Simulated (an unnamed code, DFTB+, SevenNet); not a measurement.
## Ladder of methods for the elastic constant C13 of rhombohedral A7 Bi

Reference value: 25.4 GPa (measured, 4 K, zero-point motion not removed; as tabulated in Arnaud et al. (2016), arXiv:1602.08959).

### Question
What do GFN1-xTB as cut by DFTB+, SevenNet-0, SevenNet-l3i5, LDA, PBE, PBEsol give, and how far is each from the reference?

### Answer

| level (code) | value (GPa) | cell (Å³/atom) | difference (%) |
|---|---|---|---|
| GFN1-xTB as cut by DFTB+ | 50.5 | 34.30 | +99 |
| SevenNet-0 | 26.6 | 35.92 | +4.7 |
| SevenNet-l3i5 | 32.3 | 36.90 | +27 |
| LDA (unnamed code) | 30.2 | 33.50 | +18.9 |
| PBE (unnamed code) | 19.4 | 36.92 | -24 |
| PBEsol (unnamed code) | 27.2 | 34.43 | +7.1 |

Closest of the ranked levels: SevenNet-0 (+4.7 %). Among them GFN1-xTB as cut by DFTB+ (+99 %) misses by most.

The measured value isn't corrected to a static lattice, so vibrations enter the comparison.  Density-functional levels without +SOC have no spin–orbit coupling. GFN1-xTB as cut by DFTB+: the method was fitted mainly to molecules. GFN1-xTB as cut by DFTB+: codes differ in how they cut the long-range tail of xTB's charge interaction in a crystal, so the value belongs to this code. LDA: LDA has no dispersion term either, though it tends to give short spacings of layers, chains or molecules. PBE, PBEsol: the cell comes from a level without a dispersion term, which matters for the spacing of layers, chains or molecules. Each level is taken at its own relaxed cell. The unnamed code's density-functional and Hartree–Fock values are scalar-relativistic unless marked +SOC, with PAW data made under PBE.

Machine-learned potentials (SevenNet-0, SevenNet-l3i5) are trained on DFT data: a solid inside that data is no test of them.

Differences are worked out from the printed values.

The unnamed code is an electronic-structure program.
